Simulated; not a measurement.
Results of PBE0 (plane waves, PAW) for chalcopyrite AgAlS2.

Numerical settings: plane-wave cutoff 460 eV, 6×6×6 k mesh, Fermi–Dirac smearing 0.01 eV, no spin polarisation, scalar-relativistic PAW data made under PBE.

Cell (measured lattice):

```xyz
8
Lattice="-2.8600 2.8600 5.0650 2.8600 -2.8600 5.0650 2.8600 2.8600 -5.0650" Properties=species:S:1:pos:R:3 pbc="T T T"
Al     0.0000     0.0000     5.0650
Al     2.8600     0.0000     2.5325
Ag     0.0000     0.0000     0.0000
Ag     0.0000     2.8600     2.5325
S      1.2139     1.4300     6.3313
S      1.4300    -1.2139     3.7988
S      1.6461     1.4300     1.2662
S      1.4300     4.0739    -1.2663
```

**Question.** What does this level give for the band gap?

**Answer.** 
- band gap: 3.81 eV (on the SCF k mesh)

Measured, for comparison: band gap 3.6 eV (temperature not stated, no zero-point or thermal correction, direct or pseudo-direct at Γ; as tabulated in Ghosh et al. (2024), arXiv:2401.16805).

Note: cell and atoms aren't relaxed at this level (largest force component 0.44 eV/Å, pressure 1.6 GPa).

Spin–orbit coupling is not included.

Static lattice: no zero-point or thermal effects.

Computing time: roughly 13 core-minutes.
